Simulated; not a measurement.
# Formation enthalpy of some carbides

Method: revPBE (PAW; the unnamed code). References are measured values at room or unstated temperature, uncorrected unless marked, so that the deviations hold thermal and zero-point effects besides the level's error.

Values in eV/atom.

```tsv
solid	reference	revPBE	deviation (eV/atom)
rock-salt TaC	-0.747	-0.565	+0.182
rock-salt HfC	-1.171	-0.885	+0.286
rock-salt ZrC	-1.019	-0.829	+0.190
rock-salt TiC	-0.956	-0.792	+0.164
hexagonal WC	-0.210	-0.112	+0.098
rock-salt NbC	-0.733	-0.514	+0.219
Al₄C₃ (R-3m, No. 166)	-0.319	-0.071	+0.248
```

Over these 7 solids the mean deviation is +0.198 eV/atom, the mean absolute deviation 0.198 eV/atom (median 0.190 eV/atom), and the worst case rock-salt HfC at +0.286 eV/atom; the value is too high in 7 of 7 cases.

Spin–orbit coupling is left out, also for the solids with elements from indium on (rock-salt TaC, rock-salt HfC, hexagonal WC); its size isn't shown.

Formation is from the elements' reference phases. Carbon's is graphite, whose layers are hardly bound under revPBE without a dispersion term: its cell relaxes to c = 10.85 Å, far longer than in real graphite. The missing interlayer binding enters every row.

Differences are worked out from the printed values.

Each level is taken at its own relaxed cell. The unnamed code's density-functional and Hartree–Fock values are scalar-relativistic unless marked +SOC, with PAW data made under PBE.

The unnamed code's runs of these crystals have no spin polarisation.

Not in this set, of the carbides with a reference value in our tables and a result at some level: 14 for a reference of another kind, counted apart; 7 for no value at revPBE (not run, a failed fit, an unstable or unbound cell, or a value held back for tests); 1 for sources at odds. These can be a level's best or worst cases. At least 3 more with a reference value are held back for tests. Solids without a released value at any level aren't counted. Sums of energies from LAMMPS, tight-binding programs and other DFT programs aren't taken. Layered and molecular crystals are counted apart.

References as tabulated in Wang et al. (2021), doi:10.1038/s41598-021-94550-5.
